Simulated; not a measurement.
**AlS (quartet): one geometry, many settings at distance Al1–S2 = 2.432 Å**

What do other methods and options give for AlS (quartet) at this geometry, and how long do they take?

Method: the settings change from run to run; program: unnamed code, Gaussian basis.

23 further runs of the same task are left out: 16 that didn't finish, 7 set aside as unsound or not needed. Runs told in other sessions of the task aren't counted.

### Step 1. The system

The geometry derives from a PBE0/def2-TZVP stationary point (not a proven minimum). One bond is set to the value named and the two fragments are kept rigid.

2 atoms, charge 0, spin multiplicity 4.

Atoms are counted from 1 here; the program's logs count them from 0.

Bond lengths: Al1–S2 2.432 Å.

Geometry (Å):

```
Al    0.00000    0.00000    0.00000
S     0.00000    0.00000    2.43200
```

### Step 2. BCCD on ROHF/cc-pVDZ

in.yaml reads:

```yaml
crystal:
  periodic: [false, false, false]
  atoms:
    - {symbol: Al, position_ang: [0.000000, 0.000000, 0.000000]}
    - {symbol: S, position_ang: [0.000000, 0.000000, 2.432000]}
basis:
  gaussian: {orbitals: cc-pVDZ}
magnetization: {spin_polarized: false, initial_magnetization: 3}
correlation: {method: bccd, electrons: outside_noble_gas}
output: {forces: true}
```

Run with:

```bash
> dft run in.yaml --threads 1 --pin off --events-out ev --progress --plain --max-ram 2393MiB
```

Output:

```text
Functional definition: HF
  name "HF"
  cite "Fock, Z. Phys. 61, 126 (1930) doi:10.1007/BF01340294"
  parent pbe
  exchange = exact_x
  correlation = 0
374 factors; integrals over basis functions are off by at most 7.9e-4 eV
mean field evaluation 1: about -17397.5719 eV, gradient 5.4e0 eV
mean field evaluation 2: about -17397.5763 eV, gradient 5.4e0 eV
mean field evaluation 4: about -17398.1333 eV, gradient 1.5e0 eV
mean field evaluation 8: about -17398.2668 eV, gradient 1.7e-1 eV
mean field evaluation 16: about -17398.2969 eV, gradient 2.6e-1 eV
mean field evaluation 32: about -17398.4244 eV, gradient 5.8e-1 eV
mean field evaluation 64: about -17397.0187 eV, gradient 2.1e0 eV
mean field evaluation 96: about -17398.2671 eV, gradient 1.9e-6 eV
mean field evaluation 128: about -17398.2667 eV, gradient 3.5e-1 eV
mean field evaluation 160: about -17398.2701 eV, gradient 6.6e-3 eV
mean field evaluation 192: about -17398.4449 eV, gradient 9.1e-6 eV
mean field evaluation 224: about -17398.4449 eV, gradient 3.0e-4 eV
mean field evaluation 256: about -17395.0167 eV, gradient 5.8e-4 eV
mean field evaluation 288: about -17395.9054 eV, gradient 2.7e-3 eV
mean field evaluation 320: about -17394.1821 eV, gradient 1.3e0 eV
mean field evaluation 352: about -17394.1784 eV, gradient 3.9e-3 eV
mean field evaluation 384: about -17398.2023 eV, gradient 9.4e-1 eV
mean field evaluation 416: about -17396.1017 eV, gradient 1.3e0 eV
mean field evaluation 448: about -17395.9054 eV, gradient 5.3e-4 eV
mean field evaluation 480: about -17398.4449 eV, gradient 9.1e-3 eV
mean field evaluation 512: about -17398.2672 eV, gradient 7.6e-3 eV
mean field evaluation 544: about -17396.1202 eV, gradient 2.6e-2 eV
mean field evaluation 576: about -17395.6843 eV, gradient 4.2e0 eV
mean field evaluation 608: about -17394.1794 eV, gradient 1.8e-1 eV
mean field evaluation 640: about -17398.4449 eV, gradient 8.6e-3 eV
mean field evaluation 672: about -17398.2638 eV, gradient 3.4e-1 eV
mean field evaluation 704: about -17395.9054 eV, gradient 1.5e-3 eV
mean field evaluation 736: about -17397.0537 eV, gradient 1.5e-2 eV
mean field evaluation 768: about -17394.3746 eV, gradient 4.1e-1 eV
mean field evaluation 800: about -17395.0167 eV, gradient 8.2e-4 eV
mean field evaluation 832: about -17397.0537 eV, gradient 1.2e-6 eV
mean field -17398.44493600 eV, -639.3810583086 hartree, gradient 8.9e-6 eV, S^2 3.750000; 17 other end points of the search recorded, 0 dependent functions left out
mean field evaluation 864: about -17398.5715 eV, gradient 6.8e-1 eV
mean field evaluation 896: about -17398.6111 eV, gradient 7.0e-1 eV
determinant -17398.44493600 eV, -639.3810583086 hartree, with singles and doubles -17402.75058131 eV, -639.5392878550 hartree
determinant -17398.26714622 eV, -639.3745246545 hartree, with singles and doubles -17402.56236823 eV, -639.5323711521 hartree
determinant -17397.05370867 eV, -639.3299316471 hartree, with singles and doubles -17401.55601517 eV, -639.4953883592 hartree
determinant -17396.12017005 eV, -639.2956247356 hartree, with singles and doubles -17400.24264900 eV, -639.4471230429 hartree
determinant -17395.90540751 eV, -639.2877323579 hartree, with singles and doubles -17400.46996886 eV, -639.4554768936 hartree
determinant -17395.01674694 eV, -639.2550746843 hartree, with singles and doubles -17399.70211525 eV, -639.4272587939 hartree
determinant -17398.44493600 eV, -639.3810583086 hartree, with singles and doubles -17402.75407040 eV, -639.5394160767 hartree
determinant -17398.26714622 eV, -639.3745246545 hartree, with singles and doubles -17402.56461815 eV, -639.5324538352 hartree
10 core orbitals not correlated: weight in the atoms' cores, before any rotation towards them, 1.000 or more for the frozen orbitals, at most 0.000 for the correlated occupied ones
reference -17398.44493600 eV, -639.3810583086 hartree; 6, 3 occupied and 20, 23 virtual orbitals, 374 factors
second order -3.51128909 eV of doubles, -0.09947321 eV of singles
cycle   1  -4.31572447 eV  change   -6.6e-3 eV  update   1.8e-2
cycle   2  -4.31364863 eV  change    2.1e-3 eV  update   5.4e-3
cycle   3  -4.31216444 eV  change    1.5e-3 eV  update   3.5e-3
cycle   4  -4.31156667 eV  change    6.0e-4 eV  update   1.9e-3
cycle   5  -4.31273633 eV  change   -1.2e-3 eV  update   1.2e-3
cycle   6  -4.31291966 eV  change   -1.8e-4 eV  update   4.9e-4
cycle   7  -4.31299969 eV  change   -8.0e-5 eV  update   2.4e-4
cycle   8  -4.31302547 eV  change   -2.6e-5 eV  update   1.2e-4
cycle   9  -4.31299410 eV  change    3.1e-5 eV  update   7.8e-5
cycle  10  -4.31297816 eV  change    1.6e-5 eV  update   5.2e-5
cycle  11  -4.31296344 eV  change    1.5e-5 eV  update   2.6e-5
cycle  12  -4.31295073 eV  change    1.3e-5 eV  update   1.2e-5
cycle  13  -4.31295093 eV  change   -1.9e-7 eV  update   4.9e-6
cycle  14  -4.31295126 eV  change   -3.3e-7 eV  update   2.2e-6
cycle  15  -4.31295129 eV  change   -3.3e-8 eV  update   8.4e-7
cycle  16  -4.31295109 eV  change    2.0e-7 eV  update   4.4e-7
cycle  17  -4.31295095 eV  change    1.3e-7 eV  update   1.8e-7
cycle  18  -4.31295097 eV  change   -1.8e-8 eV  update   8.5e-8
the calculation of the forces begins
Total energy: -17402.75788698 eV, -639.5395563334 hartree
Atom 0 at     0.000000     0.000000     0.000000 Å, force     0.000000     0.000000     0.876563 eV/Å
Atom 1 at     0.000000     0.000000     2.432000 Å, force     0.000000     0.000000    -0.876563 eV/Å
Dipole moment:    -0.000000    -0.000000    -0.250701 e Å
```

Wall time 3.2 s (1 thread of INTEL XEON PLATINUM 8581C at 2.30GHz, shared host).

From the report: correlation -4.3130 eV; largest double amplitude 0.06.

### Step 3. FCI states/STO-3G

in.yaml reads:

```yaml
crystal:
  periodic: [false, false, false]
  atoms:
    - {symbol: Al, position_ang: [0.000000, 0.000000, 0.000000]}
    - {symbol: S, position_ang: [0.000000, 0.000000, 2.432000]}
basis:
  gaussian: {orbitals: STO-3G}
magnetization: {spin_polarized: false, initial_magnetization: 3}
correlation: {active_space: {window: {electrons: 9, orbitals: 8}, states: [{multiplicity: 4, weights: [1, 1, 1, 1]}], fixed_orbitals: true}}
```

The command is unchanged.

Output:

```text
Functional definition: HF
  name "HF"
  cite "Fock, Z. Phys. 61, 126 (1930) doi:10.1007/BF01340294"
  parent pbe
  exchange = exact_x
  correlation = 0
283 factors; integrals over basis functions are off by at most 2.8e-8 eV
mean field evaluation 1: about -17197.5854 eV, gradient 2.9e0 eV
mean field evaluation 2: about -17197.5971 eV, gradient 2.9e0 eV
mean field evaluation 4: about -17197.6868 eV, gradient 4.9e-1 eV
mean field evaluation 8: about -17197.7140 eV, gradient 3.1e-4 eV
mean field evaluation 16: about -17197.7855 eV, gradient 1.8e-1 eV
mean field evaluation 32: about -17197.7138 eV, gradient 2.6e-6 eV
mean field evaluation 64: about -17197.7138 eV, gradient 1.1e-3 eV
mean field evaluation 96: about -17197.8005 eV, gradient 3.6e-1 eV
mean field evaluation 128: about -17197.7138 eV, gradient 1.8e-6 eV
mean field -17197.80157997 eV, -632.0075509752 hartree, gradient 2.0e-6 eV, S^2 3.750000; 14 other end points of the search recorded, 0 dependent functions left out
reference -17197.80157997 eV, -632.0075509752 hartree; 16, 13 occupied and 2, 5 virtual orbitals, 283 factors
state -17198.81559307 eV, -632.0448152694 hartree
state -17198.67337601 eV, -632.0395888890 hartree
state -17198.67332523 eV, -632.0395870228 hartree
state -17198.60538805 eV, -632.0370903773 hartree
Total energy: -17198.69192059 eV, -632.0402703896 hartree
```

It took 0.42 s on 1 thread of INTEL XEON PLATINUM 8581C at 2.30GHz, shared host.

### Step 4. HF (ROHF)/def2-SVP

in.yaml reads:

```yaml
crystal:
  periodic: [false, false, false]
  atoms:
    - {symbol: Al, position_ang: [0.000000, 0.000000, 0.000000]}
    - {symbol: S, position_ang: [0.000000, 0.000000, 2.432000]}
basis:
  gaussian: {orbitals: def2-SVP}
magnetization: {spin_polarized: false, initial_magnetization: 3}
hamiltonian: {xc: hf, pseudopotentials: {relativity: scalar}}
output: {forces: true, orbitals: {seedname: orbitals}}
```

Same command.

Output:

```text
Functional definition: HF
  name "HF"
  cite "Fock, Z. Phys. 61, 126 (1930) doi:10.1007/BF01340294"
  parent pbe
  exchange = exact_x
  correlation = 0
318 factors; integrals over basis functions are off by at most 1.0e-3 eV
mean field evaluation 1: about -17428.9153 eV, gradient 5.4e0 eV
mean field evaluation 2: about -17428.9558 eV, gradient 5.5e0 eV
mean field evaluation 4: about -17429.4138 eV, gradient 1.4e0 eV
mean field evaluation 8: about -17429.5253 eV, gradient 5.0e-1 eV
mean field evaluation 16: about -17429.5332 eV, gradient 1.9e-5 eV
mean field evaluation 32: about -17429.7181 eV, gradient 1.4e-5 eV
mean field evaluation 64: about -17429.5836 eV, gradient 1.1e0 eV
mean field evaluation 96: about -17429.5330 eV, gradient 1.3e-1 eV
mean field evaluation 128: about -17428.3764 eV, gradient 5.5e-1 eV
mean field evaluation 160: about -17415.2460 eV, gradient 1.5e1 eV
mean field -17429.71808594 eV, -640.5303253711 hartree, gradient 7.9e-7 eV, S^2 3.750000; 3 other end points of the search recorded, 0 dependent functions left out
the calculation of the forces begins
reference -17429.71808594 eV, -640.5303253711 hartree; 16, 13 occupied and 20, 23 virtual orbitals, 318 factors
Total energy: -17429.71808594 eV, -640.5303253711 hartree
Relativity: scalar
Atom 0 at     0.000000     0.000000     0.000000 Å, force     0.000000     0.000000     1.701891 eV/Å
Atom 1 at     0.000000     0.000000     2.432000 Å, force    -0.000000    -0.000000    -1.701891 eV/Å
Dipole moment:     0.000000     0.000000    -0.542837 e Å
```

Wall time 0.45 s (1 thread of INTEL XEON PLATINUM 8581C at 2.30GHz, shared host).

### Step 5. CCSD(T) on UHF/6-31G

in.yaml reads:

```yaml
crystal:
  periodic: [false, false, false]
  atoms:
    - {symbol: Al, position_ang: [0.000000, 0.000000, 0.000000]}
    - {symbol: S, position_ang: [0.000000, 0.000000, 2.432000]}
basis:
  gaussian: {orbitals: 6-31G}
magnetization: {spin_polarized: true, initial_magnetization: 3}
correlation: {method: ccsd_t, electrons: all}
```

The command is unchanged.

Output:

```text
Functional definition: HF
  name "HF"
  cite "Fock, Z. Phys. 61, 126 (1930) doi:10.1007/BF01340294"
  parent pbe
  exchange = exact_x
  correlation = 0
278 factors; integrals over basis functions are off by at most 1.1e-4 eV
mean field evaluation 1: about -17396.2257 eV, gradient 4.6e0 eV
mean field evaluation 2: about -17396.2314 eV, gradient 4.6e0 eV
mean field evaluation 4: about -17396.7876 eV, gradient 9.9e-1 eV
mean field evaluation 8: about -17396.8549 eV, gradient 1.7e-1 eV
mean field evaluation 16: about -17396.8864 eV, gradient 2.1e-1 eV
mean field evaluation 32: about -17396.9004 eV, gradient 4.1e-1 eV
mean field evaluation 64: about -17397.0237 eV, gradient 6.3e-5 eV
mean field evaluation 96: about -17395.7800 eV, gradient 1.7e-6 eV
mean field evaluation 128: about -17395.7781 eV, gradient 5.8e-2 eV
mean field evaluation 160: about -17397.0384 eV, gradient 1.6e-1 eV
mean field evaluation 192: about -17397.0237 eV, gradient 5.7e-6 eV
mean field evaluation 224: about -17396.8572 eV, gradient 3.1e-2 eV
mean field evaluation 256: about -17393.6581 eV, gradient 3.1e0 eV
mean field evaluation 288: about -17394.7063 eV, gradient 1.3e-2 eV
mean field evaluation 320: about -17393.0847 eV, gradient 9.3e0 eV
mean field evaluation 352: about -17393.0772 eV, gradient 5.2e-3 eV
mean field evaluation 384: about -17392.9779 eV, gradient 6.3e-3 eV
mean field evaluation 416: about -17396.8410 eV, gradient 5.4e-1 eV
mean field evaluation 448: about -17394.4621 eV, gradient 3.3e0 eV
mean field evaluation 480: about -17394.5838 eV, gradient 8.9e-3 eV
mean field evaluation 512: about -17396.8551 eV, gradient 2.0e0 eV
mean field evaluation 544: about -17397.0237 eV, gradient 6.8e-3 eV
mean field evaluation 576: about -17393.8078 eV, gradient 3.5e-1 eV
mean field evaluation 608: about -17393.1315 eV, gradient 1.8e-2 eV
mean field evaluation 640: about -17394.6517 eV, gradient 9.7e-1 eV
mean field evaluation 672: about -17395.7800 eV, gradient 2.1e-6 eV
mean field evaluation 704: about -17396.8569 eV, gradient 5.7e-2 eV
mean field evaluation 736: about -17394.5120 eV, gradient 9.8e-1 eV
mean field evaluation 768: about -17393.8010 eV, gradient 5.4e-1 eV
mean field evaluation 800: about -17394.7063 eV, gradient 6.1e-3 eV
mean field evaluation 832: about -17395.2087 eV, gradient 3.3e0 eV
mean field -17397.02369667 eV, -639.3288287263 hartree, gradient 1.2e-6 eV, S^2 3.774865; 17 other end points of the search recorded, 0 dependent functions left out
determinant -17397.02369667 eV, -639.3288287263 hartree, with singles and doubles -17398.79800179 eV, -639.3940332369 hartree
determinant -17396.85718195 eV, -639.3227094232 hartree, with singles and doubles -17398.59831644 eV, -639.3866949358 hartree
determinant -17395.77995359 eV, -639.2831220112 hartree, with singles and doubles -17397.43001227 eV, -639.3437605493 hartree
determinant -17394.70634882 eV, -639.2436677637 hartree, with singles and doubles -17396.29788945 eV, -639.3021558032 hartree
determinant -17394.58383583 eV, -639.2391654944 hartree, with singles and doubles -17396.55011328 eV, -639.3114248579 hartree
determinant -17393.81455081 eV, -639.2108947914 hartree, with singles and doubles -17395.76489093 eV, -639.2825684687 hartree
determinant -17397.02369667 eV, -639.3288287263 hartree, with singles and doubles -17398.81108186 eV, -639.3945139208 hartree
determinant -17396.85718195 eV, -639.3227094232 hartree, with singles and doubles -17398.60125183 eV, -639.3868028092 hartree
reference -17397.02369667 eV, -639.3288287263 hartree; 16, 13 occupied and 10, 13 virtual orbitals, 278 factors
second order -1.36960686 eV of doubles, -0.00000000 eV of singles
cycle   1  -1.78738661 eV  change   -1.4e-6 eV  update   3.4e-6
perturbative correction -0.06247706 eV, -0.0022959895 hartree
Total energy: -17398.87356034 eV, -639.3968099622 hartree
```

It took 3.1 s on 1 thread of INTEL XEON PLATINUM 8581C at 2.30GHz, shared host.

From the report: ⟨S²⟩ of the determinant 3.775 (pure quartet: 3.75); correlation -1.8499 eV; T1 0.014; largest double amplitude 0.16.

### Step 6. BCCD(T) on UHF/6-31G

Edit in.yaml of step 5 so:

```diff
@@ -8,2 +8,4 @@
 magnetization: {spin_polarized: true, initial_magnetization: 3}
-correlation: {method: ccsd_t, electrons: all}
+correlation: {method: bccd_t, electrons: outside_noble_gas}
+accuracy: high
+output: {forces: true}
```

The command is unchanged.

Output:

```text
Functional definition: HF
  name "HF"
  cite "Fock, Z. Phys. 61, 126 (1930) doi:10.1007/BF01340294"
  parent pbe
  exchange = exact_x
  correlation = 0
514 factors; integrals over basis functions are off by at most 3.1e-9 eV
mean field evaluation 1: about -17396.2256 eV, gradient 4.6e0 eV
mean field evaluation 2: about -17396.2316 eV, gradient 4.6e0 eV
mean field evaluation 4: about -17396.7879 eV, gradient 9.9e-1 eV
mean field evaluation 8: about -17396.8550 eV, gradient 1.7e-1 eV
mean field evaluation 16: about -17396.8573 eV, gradient 2.4e-8 eV
mean field evaluation 32: about -17396.2256 eV, gradient 4.6e0 eV
mean field evaluation 64: about -17396.8573 eV, gradient 1.5e-7 eV
mean field evaluation 96: about -17397.0238 eV, gradient 8.6e-9 eV
mean field evaluation 128: about -17396.8573 eV, gradient 1.1e-4 eV
mean field evaluation 160: about -17395.8114 eV, gradient 4.9e-1 eV
mean field evaluation 192: about -17397.0210 eV, gradient 1.9e-1 eV
mean field evaluation 224: about -17397.0219 eV, gradient 2.5e-1 eV
mean field evaluation 256: about -17395.6029 eV, gradient 3.1e0 eV
mean field evaluation 288: about -17393.8146 eV, gradient 3.9e-3 eV
mean field evaluation 320: about -17394.4049 eV, gradient 1.7e0 eV
mean field evaluation 352: about -17393.1308 eV, gradient 2.1e-1 eV
mean field evaluation 384: about -17392.7311 eV, gradient 3.1e0 eV
mean field evaluation 416: about -17397.0207 eV, gradient 3.3e-1 eV
mean field evaluation 448: about -17396.8573 eV, gradient 3.5e-3 eV
mean field evaluation 480: about -17394.7065 eV, gradient 5.0e-3 eV
mean field evaluation 512: about -17394.5847 eV, gradient 1.9e-1 eV
mean field evaluation 544: about -17397.0238 eV, gradient 5.6e-3 eV
mean field evaluation 576: about -17395.7932 eV, gradient 2.5e-1 eV
mean field evaluation 608: about -17393.8146 eV, gradient 3.2e-4 eV
mean field evaluation 640: about -17394.5655 eV, gradient 5.2e-1 eV
mean field evaluation 672: about -17394.7065 eV, gradient 6.1e-3 eV
mean field evaluation 704: about -17397.0237 eV, gradient 4.3e-2 eV
mean field evaluation 736: about -17396.8573 eV, gradient 3.9e-4 eV
mean field evaluation 768: about -17394.5839 eV, gradient 6.5e-3 eV
mean field evaluation 800: about -17393.8146 eV, gradient 9.4e-3 eV
mean field evaluation 832: about -17393.1720 eV, gradient 7.6e0 eV
mean field evaluation 864: about -17393.0707 eV, gradient 3.1e-1 eV
mean field -17397.02382131 eV, -639.3288333069 hartree, gradient 1.4e-8 eV, S^2 3.774864; 17 other end points of the search recorded, 0 dependent functions left out
determinant -17397.02382131 eV, -639.3288333069 hartree, with singles and doubles -17398.64025414 eV, -639.3882361179 hartree
determinant -17396.85731065 eV, -639.3227141531 hartree, with singles and doubles -17398.44019133 eV, -639.3808839450 hartree
determinant -17395.78006360 eV, -639.2831260539 hartree, with singles and doubles -17397.27139734 eV, -639.3379315583 hartree
determinant -17394.70651353 eV, -639.2436738165 hartree, with singles and doubles -17396.14298771 eV, -639.2964632691 hartree
determinant -17394.58393167 eV, -639.2391690165 hartree, with singles and doubles -17396.39044233 eV, -639.3055570585 hartree
determinant -17393.81462886 eV, -639.2108976596 hartree, with singles and doubles -17395.60624257 eV, -639.2767382492 hartree
determinant -17397.02382131 eV, -639.3288333069 hartree, with singles and doubles -17398.65423097 eV, -639.3887497568 hartree
determinant -17396.85731065 eV, -639.3227141531 hartree, with singles and doubles -17398.44342264 eV, -639.3810026936 hartree
10 core orbitals not correlated: weight in the atoms' cores, before any rotation towards them, 1.000 or more for the frozen orbitals, at most 0.000 for the correlated occupied ones
reference -17397.02382131 eV, -639.3288333069 hartree; 6, 3 occupied and 10, 13 virtual orbitals, 514 factors
second order -1.19896029 eV of doubles, -0.00000000 eV of singles
cycle   1  -1.62024518 eV  change    1.0e-2 eV  update   1.4e-2
cycle   2  -1.61479416 eV  change    5.5e-3 eV  update   2.2e-3
cycle   3  -1.61419589 eV  change    6.0e-4 eV  update   1.3e-3
cycle   4  -1.61373464 eV  change    4.6e-4 eV  update   4.5e-4
cycle   5  -1.61371339 eV  change    2.1e-5 eV  update   2.6e-4
cycle   6  -1.61361473 eV  change    9.9e-5 eV  update   1.3e-4
cycle   7  -1.61356999 eV  change    4.5e-5 eV  update   8.3e-5
cycle   8  -1.61354698 eV  change    2.3e-5 eV  update   6.4e-5
cycle   9  -1.61350419 eV  change    4.3e-5 eV  update   5.5e-5
cycle  10  -1.61346005 eV  change    4.4e-5 eV  update   4.2e-5
cycle  11  -1.61342885 eV  change    3.1e-5 eV  update   2.8e-5
cycle  12  -1.61341285 eV  change    1.6e-5 eV  update   1.6e-5
cycle  13  -1.61340765 eV  change    5.2e-6 eV  update   6.9e-6
cycle  14  -1.61340499 eV  change    2.7e-6 eV  update   2.7e-6
cycle  15  -1.61340521 eV  change   -2.3e-7 eV  update   1.2e-6
cycle  16  -1.61340465 eV  change    5.6e-7 eV  update   5.5e-7
cycle  17  -1.61340473 eV  change   -8.4e-8 eV  update   2.5e-7
cycle  18  -1.61340466 eV  change    7.5e-8 eV  update   1.1e-7
cycle  19  -1.61340467 eV  change   -9.6e-9 eV  update   6.0e-8
cycle  20  -1.61340471 eV  change   -4.2e-8 eV  update   4.8e-8
cycle  21  -1.61340474 eV  change   -2.8e-8 eV  update   4.0e-8
cycle  22  -1.61340476 eV  change   -2.5e-8 eV  update   3.0e-8
cycle  23  -1.61340440 eV  change    3.7e-7 eV  update   1.4e-7
cycle  24  -1.61340416 eV  change    2.4e-7 eV  update   1.1e-7
cycle  25  -1.61340400 eV  change    1.6e-7 eV  update   5.4e-8
cycle  26  -1.61340399 eV  change    2.7e-9 eV  update   2.8e-8
cycle  27  -1.61340400 eV  change   -7.6e-9 eV  update   1.6e-8
cycle  28  -1.61340400 eV  change    2.4e-9 eV  update   7.9e-9
cycle  29  -1.61340401 eV  change   -7.0e-9 eV  update   3.8e-9
cycle  30  -1.61340401 eV  change  -2.7e-11 eV  update   1.0e-9
perturbative correction -0.07112704 eV, -0.0026138704 hartree
the calculation of the forces begins
Total energy: -17398.70835235 eV, -639.3907386810 hartree
Atom 0 at     0.000000     0.000000     0.000000 Å, force    -0.000000     0.000000     0.180224 eV/Å
Atom 1 at     0.000000     0.000000     2.432000 Å, force     0.000000    -0.000000    -0.180224 eV/Å
Dipole moment:     0.000000    -0.000000    -0.362331 e Å
```

It took 2.7 s on 1 thread of INTEL XEON PLATINUM 8581C at 2.30GHz, shared host.

From the report: ⟨S²⟩ of the determinant 3.775 (pure quartet: 3.75); correlation -1.6845 eV; largest double amplitude 0.17.

[end of part 1 of 2]

Hardware used for the timed runs behind this: one thread of Intel Xeon Platinum 8581C. The machines were shared with other jobs. The program was a development build.
